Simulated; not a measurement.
**B₂H (quartet): trial inputs and their diagnosis**

2 inputs are run for B₂H (quartet) as typed; the log has to tell whether the result can be used and what must change.

Program: an electronic-structure code, Gaussian basis. Level of theory: the settings change from run to run. These are calculated values, not measurements.

25 further runs of the same task are left out: 4 for a known fault of the program, 9 that didn't finish, 12 set aside as unsound or not needed.

## 1. The system

The geometry is a PBE0/def2-TZVP stationary point (not a proven minimum) of the parent state, kept for this charge and spin.

3 atoms, charge 0, spin multiplicity 4.

Atoms are counted from 1 here; the program's logs count them from 0.

Bond lengths: B1–B2 1.523 Å, B1–H3 1.177 Å. Angles: B2–B1–H3 180.0°.

## 2. Input 1

Contents of in.yaml:

```yaml
crystal:
  periodic: [false, false, false]
  atoms:
    - {symbol: B, position_ang: [0.000000, 0.000000, 0.115089]}
    - {symbol: B, position_ang: [0.000000, 0.000000, -1.407623]}
    - {symbol: H, position_ang: [0.000000, 0.000000, 1.292533]}
basis:
  gaussian: {orbitals: cc-pVDZ}
magnetization: {spin_polarized: false, initial_magnetization: 3}
correlation: {active_space: {ras: {orbitals: [2, 3, 26], electrons: 8, max_holes: 2, max_particles: 2}, fixed_orbitals: true}}
```

The run is started by

```
> dft run in.yaml --threads 1 --pin off --events-out ev --progress --plain --max-ram 2393MiB
```

The log of the run:

```text
Functional definition: HF
  name "HF"
  cite "Fock, Z. Phys. 61, 126 (1930) doi:10.1007/BF01340294"
  parent pbe
  exchange = exact_x
  correlation = 0
308 factors; integrals over basis functions are off by at most 1.3e-3 eV
mean field evaluation 1: about -1353.5394 eV, gradient 1.0e1 eV
mean field evaluation 2: about -1353.5423 eV, gradient 1.0e1 eV
mean field evaluation 4: about -1354.9858 eV, gradient 1.2e0 eV
mean field evaluation 8: about -1355.0272 eV, gradient 1.1e-3 eV
mean field -1355.02721911 eV, -49.7963318319 hartree, gradient 1.6e-6 eV, S^2 3.750000; 0 other end points of the search recorded, 0 dependent functions left out
reference -1355.02721911 eV, -49.7963318319 hartree; 7, 4 occupied and 26, 29 virtual orbitals, 308 factors
Error: 8 electrons in 31 orbitals form no window around the highest filled level of the reference
```

Wall time 0.09 s (1 thread of Arm Neoverse V2, shared host).

Diagnosis: The run stopped with an error. The electron count of the restricted space is wrong. To mend it, count the correlated electrons again.

## 3. Input 2

Contents of in.yaml:

```yaml
crystal:
  periodic: [false, false, false]
  atoms:
    - {symbol: B, position_ang: [0.000000, 0.000000, 0.060905]}
    - {symbol: B, position_ang: [0.000000, 0.000000, -0.744914]}
    - {symbol: H, position_ang: [0.000000, 0.000000, 0.684008]}
basis:
  gaussian: {orbitals: def2-SVP}
magnetization: {spin_polarized: false, initial_magnetization: 3}
correlation: {method: ccsdt, electrons: all}
accuracy: high
output: {forces: true}
```

Same command.

The log of the run (excerpt; [...] marks lines left out):

```text
Functional definition: HF
  name "HF"
  cite "Fock, Z. Phys. 61, 126 (1930) doi:10.1007/BF01340294"
  parent pbe
[...]
617 factors; integrals over basis functions are off by at most 2.8e-9 eV
[...]
mean field -1308.85105237 eV, -48.0993890035 hartree, gradient 1.9e-8 eV, S^2 3.750000; 8 other end points of the search recorded, 0 dependent functions left out
determinant -1308.85105237 eV, -48.0993890035 hartree, with singles and doubles -1312.58510716 eV, -48.2366129860 hartree
determinant -1308.82449309 eV, -48.0984129681 hartree, with singles and doubles -1312.60847736 eV, -48.2374718251 hartree
determinant -1307.61776350 eV, -48.0540664736 hartree, with singles and doubles -1311.26376447 eV, -48.1880545378 hartree
determinant -1308.85105237 eV, -48.0993890035 hartree, with singles and doubles -1312.60373244 eV, -48.2372974525 hartree
determinant -1308.82449309 eV, -48.0984129681 hartree, with singles and doubles -1312.60854894 eV, -48.2374744553 hartree
[...]
reference -1308.82449309 eV, -48.0984129681 hartree; 7, 4 occupied and 26, 29 virtual orbitals, 617 factors
second order -3.03722369 eV of doubles, -0.05405606 eV of singles
cycle   1  -3.59752591 eV  change   -5.1e-1 eV  update   5.3e-2
[...]
cycle  21  -3.87280937 eV  change  -5.2e-11 eV  update  5.9e-10
[...]
Total energy: -1312.69730246 eV, -48.2407360872 hartree
Atom 0 at     0.000000     0.000000     0.060905 Å, force     0.000000    -0.000000    73.194954 eV/Å
Atom 1 at     0.000000     0.000000    -0.744914 Å, force    -0.000000     0.000000  -149.614024 eV/Å
Atom 2 at     0.000000     0.000000     0.684008 Å, force    -0.000000     0.000000    76.419071 eV/Å
Dipole moment:    -0.000000     0.000000     0.197260 e Å
```

Run time: 58 s. Hardware: 1 thread of Arm Neoverse V2, shared host; peak memory 0.82 GiB.

**Diagnosis.** The run converged, which proves nothing about the input. The coordinates are scaled by the bohr-ångström factor. The shortest distance is 0.62 Å, against 1.18 Å in the geometry of step 1. Its energy belongs to another geometry. To mend it, restore the coordinates in ångström.

## 4. Summary

| input | level | ended | cause | time |
| --- | --- | --- | --- | --- |
| 1 | CISD/cc-pVDZ | stopped by an error | the electron count of the restricted space is wrong | 0.09 s |
| 2 | CCSDT on ROHF/def2-SVP | converged | the coordinates are scaled by the bohr-ångström factor | 58 s |

1 stopped by an error, 1 converged. The input that converges on a wrong geometry or spin is the dangerous one: no error points at it, so geometry and ⟨S²⟩ have to be checked.
